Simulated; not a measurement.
With PBE (plane waves, PAW), Li$_{2}$Se in the anti-fluorite structure (Fm-3m) relaxes to a = 6.006 Å. Li has 4 nearest neighbours from 2.60 Å (tetrahedral); Se has 8 nearest neighbours from 2.60 Å (cubic). Against the elements it lies at -1.27 eV/atom, with no fitted shifts.

The Kohn–Sham gap is 2.98 eV (indirect). The valence maximum lies at Γ and the conduction minimum at X (3 equivalent valleys). The electron mass is 0.32, 0.32, 0.63 mₑ (principal values).

The bulk modulus is 337 kbar.

Measured, for comparison: a (Å) 6.002 [temperature not stated; as given in Syrotyuk, Shved, Condensed Matter Physics (2015), arXiv:1510.06546] against 6.006; ΔH_f (eV/atom) -1.45 [room temperature; 298 K; as given in Yubo Zhang, Daniil A. Kitchaev, Julia Yang et al., npj Computational Materials (2018), doi:10.1038/s41524-018-0065-z] against -1.27. The calculation is for a static lattice.

The PBE relaxation kept the symmetry of its start. The references are the lowest solids computed at this level, not always the standard phases. Spin–orbit coupling is left out wherever it is not named.

Potentials: the later of the program's two PAW sets.
